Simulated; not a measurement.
**SiP₂H (doublet): wB97M-V, B2PLYP, RPA-PBE over vertical spin and charge gaps and displaced geometries, cc-pVDZ**

How well do these functionals follow the top wave-function level for SiP₂H (doublet) over vertical spin and charge gaps and displaced geometries?

The runs use an electronic-structure code, Gaussian basis; cc-pVDZ, all electrons in the functionals, frozen cores in the correlation of double hybrids and RPA.

Plan: wB97M-V, B2PLYP, RPA-PBE, at charge 0, doublet; charge 0, quartet; charge 1, singlet; charge 1, triplet; displaced geometry v1; displaced geometry v2.

13 further runs of the same task are left out: 4 that didn't finish, 9 set aside as unsound or not needed.

## (1) What is computed

The geometry is a PBE0/def2-TZVP stationary point (not a proven minimum).

4 atoms, charge 0, spin multiplicity 2.

Atoms are counted from 1 here; the program's logs count them from 0.

Bond lengths: P1–Si2 2.099 Å, P1–H4 1.429 Å, Si2–P3 2.012 Å. Angles: Si2–P1–H4 87.3°, P1–Si2–P3 175.6°.

No dispersion term is added; wB97M-V holds VV10 nonlocal correlation.

The geometry shown and the zero of energy belong to the point charge 0, doublet. The yardstick, UCCSD(T), and other wave-function levels (R restricted, U unrestricted, valence and pair active spaces) come from earlier runs.

## (2) wB97M-V, charge 0, doublet

The input, in.yaml:

```yaml
crystal:
  periodic: [false, false, false]
  atoms:
    - {symbol: P, position_ang: [-0.000006, -0.410564, 1.546288]}
    - {symbol: Si, position_ang: [0.000029, -0.286152, -0.549294]}
    - {symbol: P, position_ang: [-0.000008, -0.321661, -2.561269]}
    - {symbol: H, position_ang: [-0.000015, 1.018377, 1.564274]}
basis:
  gaussian: {orbitals: cc-pVDZ}
magnetization: {spin_polarized: true, initial_magnetization: 1}
hamiltonian: {xc: {name: wB97M-V}}
output: {orbitals: {seedname: orbitals}}
```

Run with:

```
$ dft run in.yaml --threads 1 --pin off --events-out ev --progress --plain --max-ram 2393MiB
```

Log (excerpt; [...] marks lines left out):

```text
Functional definition: wB97M-V
  name "wB97M-V"
  cite "Mardirossian & Head-Gordon, J. Chem. Phys. 144, 214110 (2016) doi:10.1063/1.4952647"
  cite "Becke, J. Chem. Phys. 107, 8554 (1997) doi:10.1063/1.475007"
  cite "Vydrov & Van Voorhis, J. Chem. Phys. 133, 244103 (2010) doi:10.1063/1.3521275"
  # Of w^i u^j: cxij and so on, Table III.
[...]
  gx(w, u) = 1 - cx + cx01*u + cx10*w
  gss(w, u) = css00 + css04*u^4 + css10*w + css20*w^2 + css43*w^4*u^3
  gos(w, u) = cos00 + cos10*w + (cos20 + cos21*u)*w^2 + (cos60 + cos61*u)*w^6
[...]
      + integral(e_c_pw_mod_opposite_spin*gos(b97_w_opposite, b97_u_opposite)) + vv10(b, c)
614 factors; integrals over basis functions are off by at most 1.3e-3 eV
186 factors; integrals over basis functions are off by at most 1.4e-5 eV
[...]
mean field -26467.52745382 eV, -972.6636935934 hartree, gradient 8.1e-6 eV, S^2 0.801040; 4 other end points of the search recorded, 0 dependent functions left out
reference -26467.52748688 eV, -972.6636948084 hartree; 23, 22 occupied and 36, 37 virtual orbitals, 614 factors
Total energy: -26467.52748688 eV, -972.6636948084 hartree
```

Run time: 22 s. Hardware: 1 thread of Arm Neoverse V1, shared host; peak memory 0.26 GiB.

From the report: ⟨S²⟩ of the determinant 0.801 (pure doublet: 0.75).

## (3) wB97M-V, charge 0, quartet

in.yaml: that of step 2 with these lines changed.

```diff
@@ -9,4 +9,4 @@
   gaussian: {orbitals: cc-pVDZ}
-magnetization: {spin_polarized: true, initial_magnetization: 1}
+magnetization: {spin_polarized: true, initial_magnetization: 3}
 hamiltonian: {xc: {name: wB97M-V}}
-output: {orbitals: {seedname: orbitals}}
+output: {forces: true, orbitals: {seedname: orbitals}}
```

The command is unchanged.

Log (excerpt; [...] marks lines left out):

```text
Functional definition: wB97M-V
  name "wB97M-V"
  cite "Mardirossian & Head-Gordon, J. Chem. Phys. 144, 214110 (2016) doi:10.1063/1.4952647"
  cite "Becke, J. Chem. Phys. 107, 8554 (1997) doi:10.1063/1.475007"
  cite "Vydrov & Van Voorhis, J. Chem. Phys. 133, 244103 (2010) doi:10.1063/1.3521275"
  # Of w^i u^j: cxij and so on, Table III.
[...]
  gx(w, u) = 1 - cx + cx01*u + cx10*w
  gss(w, u) = css00 + css04*u^4 + css10*w + css20*w^2 + css43*w^4*u^3
  gos(w, u) = cos00 + cos10*w + (cos20 + cos21*u)*w^2 + (cos60 + cos61*u)*w^6
[...]
      + integral(e_c_pw_mod_opposite_spin*gos(b97_w_opposite, b97_u_opposite)) + vv10(b, c)
614 factors; integrals over basis functions are off by at most 1.3e-3 eV
186 factors; integrals over basis functions are off by at most 1.4e-5 eV
[...]
mean field -26464.78304460 eV, -972.5628384146 hartree, gradient 2.3e-5 eV, S^2 3.800830; 6 other end points of the search recorded, 0 dependent functions left out
[...]
reference -26464.78307721 eV, -972.5628396131 hartree; 24, 21 occupied and 35, 38 virtual orbitals, 614 factors
Total energy: -26464.78307721 eV, -972.5628396131 hartree
Atom 0 at    -0.000006    -0.410564     1.546288 Å, force    -0.000037    -0.497988     0.647501 eV/Å
Atom 1 at     0.000029    -0.286152    -0.549294 Å, force     0.000083     0.921392     2.758057 eV/Å
Atom 2 at    -0.000008    -0.321661    -2.561269 Å, force    -0.000067    -0.593646    -3.756497 eV/Å
Atom 3 at    -0.000015     1.018377     1.564274 Å, force     0.000020     0.170242     0.350939 eV/Å
Dipole moment:     0.000001     0.052754     0.081577 e Å
```

It took 30 s on 1 thread of Arm Neoverse V1, shared host; peak memory 0.26 GiB.

From the report: ⟨S²⟩ of the determinant 3.801 (pure quartet: 3.75).

From charge 0, doublet: +2.744 eV.

## (4) wB97M-V, charge 1, singlet

in.yaml: that of step 3 with these lines changed.

```diff
@@ -9,4 +9,5 @@
   gaussian: {orbitals: cc-pVDZ}
-magnetization: {spin_polarized: true, initial_magnetization: 3}
+total_charge: 1
+magnetization: {spin_polarized: true, initial_magnetization: 0}
 hamiltonian: {xc: {name: wB97M-V}}
-output: {forces: true, orbitals: {seedname: orbitals}}
+output: {orbitals: {seedname: orbitals}}
```

The command is unchanged.

Log (excerpt; [...] marks lines left out):

```text
Functional definition: wB97M-V
  name "wB97M-V"
  cite "Mardirossian & Head-Gordon, J. Chem. Phys. 144, 214110 (2016) doi:10.1063/1.4952647"
  cite "Becke, J. Chem. Phys. 107, 8554 (1997) doi:10.1063/1.475007"
  cite "Vydrov & Van Voorhis, J. Chem. Phys. 133, 244103 (2010) doi:10.1063/1.3521275"
  # Of w^i u^j: cxij and so on, Table III.
[...]
  gx(w, u) = 1 - cx + cx01*u + cx10*w
  gss(w, u) = css00 + css04*u^4 + css10*w + css20*w^2 + css43*w^4*u^3
  gos(w, u) = cos00 + cos10*w + (cos20 + cos21*u)*w^2 + (cos60 + cos61*u)*w^6
[...]
      + integral(e_c_pw_mod_opposite_spin*gos(b97_w_opposite, b97_u_opposite)) + vv10(b, c)
614 factors; integrals over basis functions are off by at most 1.3e-3 eV
186 factors; integrals over basis functions are off by at most 1.4e-5 eV
[...]
mean field -26458.83250757 eV, -972.3441602124 hartree, gradient 5.2e-6 eV, S^2 0.690677; 11 other end points of the search recorded, 0 dependent functions left out
reference -26458.83254178 eV, -972.3441614696 hartree; 22, 22 occupied and 37, 37 virtual orbitals, 614 factors
Total energy: -26458.83254178 eV, -972.3441614696 hartree
```

Wall time 73 s (1 thread of Arm Neoverse V1, shared host); peak memory 0.27 GiB.

From the report: ⟨S²⟩ of the determinant 0.691 (pure singlet: 0.00). The determinant is far from a pure spin state, so its energy mixes those of several spin states (harmless only where they are near-degenerate, as at dissociation).

From charge 0, doublet: +8.695 eV.

## (5) wB97M-V, charge 1, triplet

in.yaml: that of step 4 with these lines changed.

```diff
@@ -10,3 +10,3 @@
 total_charge: 1
-magnetization: {spin_polarized: true, initial_magnetization: 0}
+magnetization: {spin_polarized: true, initial_magnetization: 2}
 hamiltonian: {xc: {name: wB97M-V}}
```

The command is unchanged.

Log (excerpt; [...] marks lines left out):

```text
Functional definition: wB97M-V
  name "wB97M-V"
  cite "Mardirossian & Head-Gordon, J. Chem. Phys. 144, 214110 (2016) doi:10.1063/1.4952647"
  cite "Becke, J. Chem. Phys. 107, 8554 (1997) doi:10.1063/1.475007"
  cite "Vydrov & Van Voorhis, J. Chem. Phys. 133, 244103 (2010) doi:10.1063/1.3521275"
  # Of w^i u^j: cxij and so on, Table III.
[...]
  gx(w, u) = 1 - cx + cx01*u + cx10*w
  gss(w, u) = css00 + css04*u^4 + css10*w + css20*w^2 + css43*w^4*u^3
  gos(w, u) = cos00 + cos10*w + (cos20 + cos21*u)*w^2 + (cos60 + cos61*u)*w^6
[...]
      + integral(e_c_pw_mod_opposite_spin*gos(b97_w_opposite, b97_u_opposite)) + vv10(b, c)
614 factors; integrals over basis functions are off by at most 1.3e-3 eV
186 factors; integrals over basis functions are off by at most 1.4e-5 eV
[...]
mean field -26458.85965341 eV, -972.3451578037 hartree, gradient 1.3e-5 eV, S^2 2.064726; 4 other end points of the search recorded, 0 dependent functions left out
reference -26458.85968741 eV, -972.3451590530 hartree; 23, 21 occupied and 36, 38 virtual orbitals, 614 factors
Total energy: -26458.85968741 eV, -972.3451590530 hartree
```

It took 24 s on 1 thread of Arm Neoverse V1, shared host; peak memory 0.26 GiB.

From the report: ⟨S²⟩ of the determinant 2.065 (pure triplet: 2.00).

From charge 0, doublet: +8.668 eV.

## (6) wB97M-V, displaced geometry v1

The input, in.yaml:

```yaml
crystal:
  periodic: [false, false, false]
  atoms:
    - {symbol: P, position_ang: [0.002331, -0.412409, 1.568509]}
    - {symbol: Si, position_ang: [0.001533, -0.304139, -0.538226]}
    - {symbol: P, position_ang: [0.049460, -0.280338, -2.592814]}
    - {symbol: H, position_ang: [-0.053324, 0.996886, 1.562531]}
basis:
  gaussian: {orbitals: cc-pVDZ}
magnetization: {spin_polarized: true, initial_magnetization: 1}
hamiltonian: {xc: {name: wB97M-V}}
output: {forces: true, orbitals: {seedname: orbitals}}
```

Launched as before.

Log (excerpt; [...] marks lines left out):

```text
Functional definition: wB97M-V
  name "wB97M-V"
  cite "Mardirossian & Head-Gordon, J. Chem. Phys. 144, 214110 (2016) doi:10.1063/1.4952647"
  cite "Becke, J. Chem. Phys. 107, 8554 (1997) doi:10.1063/1.475007"
  cite "Vydrov & Van Voorhis, J. Chem. Phys. 133, 244103 (2010) doi:10.1063/1.3521275"
  # Of w^i u^j: cxij and so on, Table III.
[...]
  gx(w, u) = 1 - cx + cx01*u + cx10*w
  gss(w, u) = css00 + css04*u^4 + css10*w + css20*w^2 + css43*w^4*u^3
  gos(w, u) = cos00 + cos10*w + (cos20 + cos21*u)*w^2 + (cos60 + cos61*u)*w^6
[...]
      + integral(e_c_pw_mod_opposite_spin*gos(b97_w_opposite, b97_u_opposite)) + vv10(b, c)
615 factors; integrals over basis functions are off by at most 8.9e-4 eV
186 factors; integrals over basis functions are off by at most 1.4e-5 eV
[...]
mean field -26467.50999358 eV, -972.6630519415 hartree, gradient 3.3e-6 eV, S^2 0.801122; 4 other end points of the search recorded, 0 dependent functions left out
[...]
reference -26467.51002676 eV, -972.6630531608 hartree; 23, 22 occupied and 36, 37 virtual orbitals, 615 factors
Total energy: -26467.51002676 eV, -972.6630531608 hartree
Atom 0 at     0.002331    -0.412409     1.568509 Å, force     0.014922    -0.603514    -0.270914 eV/Å
Atom 1 at     0.001533    -0.304139    -0.538226 Å, force     0.035328     0.009382    -0.375160 eV/Å
Atom 2 at     0.049460    -0.280338    -2.592814 Å, force    -0.025505    -0.013056     0.656860 eV/Å
Atom 3 at    -0.053324     0.996886     1.562531 Å, force    -0.024744     0.607187    -0.010786 eV/Å
Dipole moment:    -0.010073     0.106490     0.149035 e Å
```

Wall time 34 s (1 thread of Arm Neoverse V1, shared host); peak memory 0.26 GiB.

From the report: ⟨S²⟩ of the determinant 0.801 (pure doublet: 0.75).

From charge 0, doublet: +0.017 eV.

## (7) wB97M-V, displaced geometry v2

The input, in.yaml:

```yaml
crystal:
  periodic: [false, false, false]
  atoms:
    - {symbol: P, position_ang: [0.064562, -0.386815, 1.537130]}
    - {symbol: Si, position_ang: [-0.100277, -0.254029, -0.546859]}
    - {symbol: P, position_ang: [-0.023693, -0.321962, -2.567014]}
    - {symbol: H, position_ang: [0.059408, 0.962806, 1.576743]}
basis:
  gaussian: {orbitals: cc-pVDZ}
magnetization: {spin_polarized: true, initial_magnetization: 1}
hamiltonian: {xc: {name: wB97M-V}}
output: {orbitals: {seedname: orbitals}}
```

Same command.

Log (excerpt; [...] marks lines left out):

```text
Functional definition: wB97M-V
  name "wB97M-V"
  cite "Mardirossian & Head-Gordon, J. Chem. Phys. 144, 214110 (2016) doi:10.1063/1.4952647"
  cite "Becke, J. Chem. Phys. 107, 8554 (1997) doi:10.1063/1.475007"
  cite "Vydrov & Van Voorhis, J. Chem. Phys. 133, 244103 (2010) doi:10.1063/1.3521275"
  # Of w^i u^j: cxij and so on, Table III.
[...]
  gx(w, u) = 1 - cx + cx01*u + cx10*w
  gss(w, u) = css00 + css04*u^4 + css10*w + css20*w^2 + css43*w^4*u^3
  gos(w, u) = cos00 + cos10*w + (cos20 + cos21*u)*w^2 + (cos60 + cos61*u)*w^6
[...]
      + integral(e_c_pw_mod_opposite_spin*gos(b97_w_opposite, b97_u_opposite)) + vv10(b, c)
613 factors; integrals over basis functions are off by at most 1.1e-3 eV
186 factors; integrals over basis functions are off by at most 1.4e-5 eV
[...]
mean field -26467.43275164 eV, -972.6602133523 hartree, gradient 3.7e-5 eV, S^2 0.801195; 4 other end points of the search recorded, 0 dependent functions left out
reference -26467.43278468 eV, -972.6602145667 hartree; 23, 22 occupied and 36, 37 virtual orbitals, 613 factors
Total energy: -26467.43278468 eV, -972.6602145667 hartree
```

Run time: 25 s. Hardware: 1 thread of Arm Neoverse V1, shared host; peak memory 0.26 GiB.

From the report: ⟨S²⟩ of the determinant 0.801 (pure doublet: 0.75).

From charge 0, doublet: +0.095 eV.

## (8) B2PLYP, charge 0, doublet

The input, in.yaml:

```yaml
crystal:
  periodic: [false, false, false]
  atoms:
    - {symbol: P, position_ang: [-0.000006, -0.410564, 1.546288]}
    - {symbol: Si, position_ang: [0.000029, -0.286152, -0.549294]}
    - {symbol: P, position_ang: [-0.000008, -0.321661, -2.561269]}
    - {symbol: H, position_ang: [-0.000015, 1.018377, 1.564274]}
basis:
  gaussian: {orbitals: cc-pVDZ}
magnetization: {spin_polarized: true, initial_magnetization: 1}
hamiltonian: {xc: {name: B2PLYP}}
correlation: {electrons: outside_noble_gas}
```

Same command.

Log (excerpt; [...] marks lines left out):

```text
Functional definition: B2PLYP
  name "B2PLYP"
  cite "Grimme, J. Chem. Phys. 124, 034108 (2006) doi:10.1063/1.2148954"
  cite "Becke, Phys. Rev. A 38, 3098 (1988) doi:10.1103/PhysRevA.38.3098"
  cite "Lee, Yang & Parr, Phys. Rev. B 37, 785 (1988) doi:10.1103/PhysRevB.37.785"
[...]
614 factors; integrals over basis functions are off by at most 1.3e-3 eV
[...]
mean field -26455.79625243 eV, -972.2325798939 hartree, gradient 4.0e-6 eV, S^2 0.876199; 6 other end points of the search recorded, 0 dependent functions left out
15 core orbitals not correlated: weight in the atoms' cores, before any rotation towards them, 1.000 or more for the frozen orbitals, at most 0.000 for the correlated occupied ones
reference -26455.79639254 eV, -972.2325850430 hartree; 8, 7 occupied and 36, 37 virtual orbitals, 614 factors
second order -10.57856283 eV of doubles, -0.00000000 eV of singles
Total energy: -26458.65260450 eV, -972.3375488967 hartree
```

It took 6.5 s on 1 thread of Arm Neoverse V1, shared host.

From the report: ⟨S²⟩ of the determinant 0.876 (pure doublet: 0.75).

## (9) B2PLYP, charge 0, quartet

in.yaml: that of step 8 with these lines changed.

```diff
@@ -9,3 +9,3 @@
   gaussian: {orbitals: cc-pVDZ}
-magnetization: {spin_polarized: true, initial_magnetization: 1}
+magnetization: {spin_polarized: true, initial_magnetization: 3}
 hamiltonian: {xc: {name: B2PLYP}}
```

Same command.

Log (excerpt; [...] marks lines left out):

```text
Functional definition: B2PLYP
  name "B2PLYP"
  cite "Grimme, J. Chem. Phys. 124, 034108 (2006) doi:10.1063/1.2148954"
  cite "Becke, Phys. Rev. A 38, 3098 (1988) doi:10.1103/PhysRevA.38.3098"
  cite "Lee, Yang & Parr, Phys. Rev. B 37, 785 (1988) doi:10.1103/PhysRevB.37.785"
[...]
614 factors; integrals over basis functions are off by at most 1.3e-3 eV
[...]
mean field -26453.43203270 eV, -972.1456964216 hartree, gradient 4.4e-6 eV, S^2 3.851564; 6 other end points of the search recorded, 0 dependent functions left out
15 core orbitals not correlated: weight in the atoms' cores, before any rotation towards them, 1.000 or more for the frozen orbitals, at most 0.000 for the correlated occupied ones
reference -26453.43217102 eV, -972.1457015048 hartree; 9, 6 occupied and 35, 38 virtual orbitals, 614 factors
second order -9.39158178 eV of doubles, -0.00000000 eV of singles
Total energy: -26455.96789810 eV, -972.2388877562 hartree
```

It took 7 s on 1 thread of Arm Neoverse V1, shared host.

From the report: ⟨S²⟩ of the determinant 3.852 (pure quartet: 3.75).

From charge 0, doublet: +2.685 eV.

## (10) B2PLYP, charge 1, singlet

in.yaml: that of step 9 with these lines changed.

```diff
@@ -9,3 +9,4 @@
   gaussian: {orbitals: cc-pVDZ}
-magnetization: {spin_polarized: true, initial_magnetization: 3}
+total_charge: 1
+magnetization: {spin_polarized: true, initial_magnetization: 0}
 hamiltonian: {xc: {name: B2PLYP}}
```

The command is unchanged.

Log (excerpt; [...] marks lines left out):

```text
Functional definition: B2PLYP
  name "B2PLYP"
  cite "Grimme, J. Chem. Phys. 124, 034108 (2006) doi:10.1063/1.2148954"
  cite "Becke, Phys. Rev. A 38, 3098 (1988) doi:10.1103/PhysRevA.38.3098"
  cite "Lee, Yang & Parr, Phys. Rev. B 37, 785 (1988) doi:10.1103/PhysRevB.37.785"
[...]
614 factors; integrals over basis functions are off by at most 1.3e-3 eV
[...]
mean field -26447.38357703 eV, -971.9234197755 hartree, gradient 2.9e-6 eV, S^2 1.063526; 10 other end points of the search recorded, 0 dependent functions left out
15 core orbitals not correlated: weight in the atoms' cores, before any rotation towards them, 1.000 or more for the frozen orbitals, at most 0.000 for the correlated occupied ones
reference -26447.38371264 eV, -971.9234247589 hartree; 7, 7 occupied and 37, 37 virtual orbitals, 614 factors
second order -9.35377007 eV of doubles, -0.00000000 eV of singles
Total energy: -26449.90923056 eV, -972.0162358306 hartree
```

Run time: 27 s. Hardware: 1 thread of Arm Neoverse V1, shared host.

From the report: ⟨S²⟩ of the determinant 1.064 (pure singlet: 0.00). The determinant is far from a pure spin state, so its energy mixes those of several spin states (harmless only where they are near-degenerate, as at dissociation).

From charge 0, doublet: +8.743 eV.

## (11) B2PLYP, charge 1, triplet

in.yaml: that of step 10 with these lines changed.

```diff
@@ -10,3 +10,3 @@
 total_charge: 1
-magnetization: {spin_polarized: true, initial_magnetization: 0}
+magnetization: {spin_polarized: true, initial_magnetization: 2}
 hamiltonian: {xc: {name: B2PLYP}}
```

Same command.

Log (excerpt; [...] marks lines left out):

```text
Functional definition: B2PLYP
  name "B2PLYP"
  cite "Grimme, J. Chem. Phys. 124, 034108 (2006) doi:10.1063/1.2148954"
  cite "Becke, Phys. Rev. A 38, 3098 (1988) doi:10.1103/PhysRevA.38.3098"
  cite "Lee, Yang & Parr, Phys. Rev. B 37, 785 (1988) doi:10.1103/PhysRevB.37.785"
[...]
614 factors; integrals over basis functions are off by at most 1.3e-3 eV
[...]
mean field -26447.52209918 eV, -971.9285103705 hartree, gradient 7.6e-6 eV, S^2 2.133648; 4 other end points of the search recorded, 0 dependent functions left out
15 core orbitals not correlated: weight in the atoms' cores, before any rotation towards them, 1.000 or more for the frozen orbitals, at most 0.000 for the correlated occupied ones
reference -26447.52223528 eV, -971.9285153720 hartree; 8, 6 occupied and 36, 38 virtual orbitals, 614 factors
second order -9.22625114 eV of doubles, -0.00000000 eV of singles
Total energy: -26450.01332308 eV, -972.0200611604 hartree
```

Wall time 4.9 s (1 thread of Arm Neoverse V1, shared host).

From the report: ⟨S²⟩ of the determinant 2.134 (pure triplet: 2.00).

From charge 0, doublet: +8.639 eV.

## (12) B2PLYP, displaced geometry v1

The input, in.yaml:

```yaml
crystal:
  periodic: [false, false, false]
  atoms:
    - {symbol: P, position_ang: [0.002331, -0.412409, 1.568509]}
    - {symbol: Si, position_ang: [0.001533, -0.304139, -0.538226]}
    - {symbol: P, position_ang: [0.049460, -0.280338, -2.592814]}
    - {symbol: H, position_ang: [-0.053324, 0.996886, 1.562531]}
basis:
  gaussian: {orbitals: cc-pVDZ}
magnetization: {spin_polarized: true, initial_magnetization: 1}
hamiltonian: {xc: {name: B2PLYP}}
correlation: {electrons: outside_noble_gas}
```

Launched as before.

Log (excerpt; [...] marks lines left out):

```text
Functional definition: B2PLYP
  name "B2PLYP"
  cite "Grimme, J. Chem. Phys. 124, 034108 (2006) doi:10.1063/1.2148954"
  cite "Becke, Phys. Rev. A 38, 3098 (1988) doi:10.1103/PhysRevA.38.3098"
  cite "Lee, Yang & Parr, Phys. Rev. B 37, 785 (1988) doi:10.1103/PhysRevB.37.785"
[...]
615 factors; integrals over basis functions are off by at most 8.9e-4 eV
[...]
mean field -26455.78693415 eV, -972.2322374535 hartree, gradient 5.2e-6 eV, S^2 0.888380; 6 other end points of the search recorded, 0 dependent functions left out
15 core orbitals not correlated: weight in the atoms' cores, before any rotation towards them, 1.000 or more for the frozen orbitals, at most 0.000 for the correlated occupied ones
reference -26455.78707411 eV, -972.2322425970 hartree; 8, 7 occupied and 36, 37 virtual orbitals, 615 factors
second order -10.60747381 eV of doubles, -0.00000000 eV of singles
Total energy: -26458.65109204 eV, -972.3374933146 hartree
```

Run time: 6.5 s. Hardware: 1 thread of Arm Neoverse V1, shared host.

From the report: ⟨S²⟩ of the determinant 0.888 (pure doublet: 0.75).

From charge 0, doublet: +0.002 eV.

[end of part 1 of 2]
